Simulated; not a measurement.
Where PBE holds and where it fails for 1T (CdI2-type) ZrS₂

Programs: an electronic-structure code.

**Question.** For which of these properties of 1T (CdI2-type) ZrS₂ does PBE miss the measurement, in which direction and by how much: lattice constant a, lattice parameter c, formation enthalpy?

**Answer.** PBE is well off the measurement for the lattice constant a (+0.63 %); lattice parameter c (+16.1 %); formation enthalpy (+0.394 eV/atom, at least halved by r²SCAN).

```csv
property,PBE,LDA,PBEsol,PBE-D3(BJ),r²SCAN,reference,PBE less reference
lattice parameter a (Å),3.685,3.595,3.627,3.635,3.691,3.662*,+0.63 %
lattice parameter c (Å),6.740,5.653,5.886,5.720,6.097,5.805*,+16.1 %
bulk modulus (GPa),2.13,33.8,17.1,–,15.2,–,–
cohesive energy (eV/atom),5.67,6.65,6.09,–,5.66,–,–
elastic constant C11 (GPa),111,142,132,137,134,–,–
elastic constant C33 (GPa),2.11,47.1,20.7,45.6,17.4,–,–
elastic constant C44 (GPa),0.43,12.3,6.45,12.5,5.02,–,–
Voigt–Reuss–Hill bulk modulus (GPa),15.9,40.3,27.6,39.3,27.2,–,–
Voigt–Reuss–Hill shear modulus (GPa),11.7,28.4,21.1,27.7,19.6,–,–
enthalpy of formation (eV/atom),-1.566,-1.610,-1.579,-1.595,-1.797,-1.96*,+0.394 eV/atom
interlayer binding energy (meV/Å²),0.7,13.3,3.7,25.7,4.5,–,–
```

Where no measured value is used, PBE differs from r²SCAN by -86 % in the bulk modulus; from r²SCAN by +0.01 eV/atom in the cohesive energy; from r²SCAN by -17.2 % in the elastic constant C11; from r²SCAN by -88 % in the elastic constant C33; from r²SCAN by -91 % in the elastic constant C44; from r²SCAN by -42 % in the Voigt–Reuss–Hill bulk modulus; from r²SCAN by -40 % in the Voigt–Reuss–Hill shear modulus; from r²SCAN by -84 % in the interlayer binding energy.

A star marks values at room or unstated temperature without corrections; heat and zero-point motion as a rule enlarge cells and lower moduli and gaps.

Called well off beyond 0.174 eV/atom for the formation enthalpy (bounds picked here from the quality of each reference); against an uncorrected reference the lattice constant a is called beyond 0.5 % where a correction would as a rule widen the miss, else beyond 3 %; against an uncorrected reference the lattice parameter c is called beyond 1 % where a correction would as a rule widen the miss, else beyond 3 %.

Free atoms are spin-polarised, in the lowest state found; at levels without +SOC their spin–orbit coupling is left out.

Differences are worked out from the printed values.

The references are measured values: lattice constant a temperature unstated, lattice parameter c temperature unstated, formation enthalpy room temperature.

Unless a row names a cell, each level is at its own relaxed cell.

Caveats: LDA has no dispersion term either, though it tends to give short spacings of layers, chains or molecules (LDA); for a layered or molecular solid the relaxed cell lies over 5 % above the published volume, where the minimum can be shallow (PBE, r²SCAN); the cell comes from a level without a dispersion term, which matters for the spacing of layers, chains or molecules (PBE, PBEsol, r²SCAN); the dispersion coefficients are held fixed in the derivatives (PBE-D3(BJ)). The program's density-functional and Hartree–Fock values are scalar-relativistic unless marked +SOC, with PAW data made under PBE.

References as tabulated in Björkman (2014), arXiv:1406.2436; Zhang et al. (2018), doi:10.1038/s41524-018-0065-z.
